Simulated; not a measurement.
# AlPH (quartet): trial inputs and their diagnosis

2 inputs are run for AlPH (quartet) as typed; the log has to tell whether the result can be used and what must change.

Program: an electronic-structure code, Gaussian basis. Level of theory: the settings change from run to run. These are calculated values, not measurements.

12 further runs of the same task are left out: 3 that didn't finish, 9 set aside as unsound or not needed.

## 1. What is computed

The geometry is a PBE0/def2-TZVP stationary point (not a proven minimum) of the parent state, kept for this charge and spin.

3 atoms, charge 0, spin multiplicity 4.

Atoms are counted from 1 here; the program's logs count them from 0.

Bond lengths: Al1–P2 2.144 Å, Al1–H3 1.581 Å. Angles: P2–Al1–H3 180.0°.

Coordinates:

```xyz
3

Al    0.00000    0.00000    0.18760
P     0.00000    0.00000   -1.95660
H     0.00000    0.00000    1.76900
```

## 2. Attempt 1

Input file in.yaml:

```yaml
crystal:
  periodic: [false, false, false]
  atoms:
    - {symbol: Al, position_ang: [0.000000, 0.000000, 0.187600]}
    - {symbol: P, position_ang: [0.000000, 0.000000, -1.956600]}
    - {symbol: H, position_ang: [0.000000, 0.000000, 1.769000]}
basis:
  gaussian: {orbitals: STO-3G}
magnetization: {spin_polarized: false, initial_magnetization: 3}
correlation: {active_space: {window: {electrons: 5, orbitals: 5}, states: [{multiplicity: 4, irrep: E1u, weights: [1]}]}}
scf: {lower_state_search: full}
```

On the command line:

```console
$ dft run in.yaml --threads 1 --pin off --events-out ev --progress --plain --max-ram 2393MiB
```

Standard output:

```text
Functional definition: HF
  name "HF"
  cite "Fock, Z. Phys. 61, 126 (1930) doi:10.1007/BF01340294"
  parent pbe
  exchange = exact_x
  correlation = 0
309 factors; integrals over basis functions are off by at most 2.6e-8 eV
mean field evaluation 1: about -15680.8714 eV, gradient 9.4e0 eV
mean field evaluation 2: about -15680.8933 eV, gradient 9.4e0 eV
mean field evaluation 4: about -15681.3257 eV, gradient 4.4e-1 eV
mean field evaluation 8: about -15681.3287 eV, gradient 6.9e-7 eV
mean field evaluation 16: about -15681.8276 eV, gradient 9.4e-1 eV
mean field evaluation 32: about -15680.8714 eV, gradient 9.4e0 eV
mean field evaluation 64: about -15681.6968 eV, gradient 1.6e0 eV
mean field evaluation 96: about -15651.0380 eV, gradient 8.5e1 eV
mean field evaluation 128: about -15680.5689 eV, gradient 8.0e0 eV
mean field evaluation 160: about -15681.3287 eV, gradient 2.4e-5 eV
mean field evaluation 192: about -15681.3287 eV, gradient 8.6e-6 eV
mean field -15681.86501842 eV, -576.2979098772 hartree, gradient 7.6e-6 eV, S^2 3.750000; 17 other end points of the search recorded, 0 dependent functions left out
reference -15681.86139141 eV, -576.2977765869 hartree; 16, 13 occupied and 3, 6 virtual orbitals, 309 factors
Error: the irrep E1u is not accepted for these orbitals, which take A1, B1, B2, A2, or 1 to 4
```

Run time: 0.36 s. Hardware: 1 thread of Arm Neoverse V2, shared host.

**Diagnosis.** The run stopped with an error. The symmetry label isn't in the molecule's group. To mend it, name an irrep that the log lists.

## 3. Attempt 2

Input file in.yaml:

```yaml
crystal:
  periodic: [false, false, false]
  atoms:
    - {symbol: Al, position_ang: [0.000000, 0.000000, 0.187600]}
    - {symbol: P, position_ang: [0.000000, 0.000000, -1.956600]}
    - {symbol: H, position_ang: [0.000000, 0.000000, 1.769000]}
basis:
  gaussian: {orbitals: STO-3G}
magnetization: {spin_polarized: false, initial_magnetization: 3}
correlation: {method: fic_mrcisd_q, electrons: outside_noble_gas, active_space: {window: {electrons: 5, orbitals: 5}, places: [1, 2]}}
```

The command is unchanged.

Standard output:

```text
Error: invalid value for `correlation.active_space`: name one of window, places and ras
```

Wall time 0.03 s (1 thread of Arm Neoverse V2, shared host).

Diagnosis: The run was refused. The active space is defined twice. Cure: keep one definition.

## 4. Summary

| attempt | level | ended | cause | time |
| --- | --- | --- | --- | --- |
| 1 | CASSCF(5,5)/STO-3G | stopped by an error | the symmetry label isn't in the molecule's group | 0.36 s |
| 2 | MRCISD+Q(5,5)/STO-3G | refused | the active space is defined twice | 0.03 s |

1 stopped by an error, 1 refused.
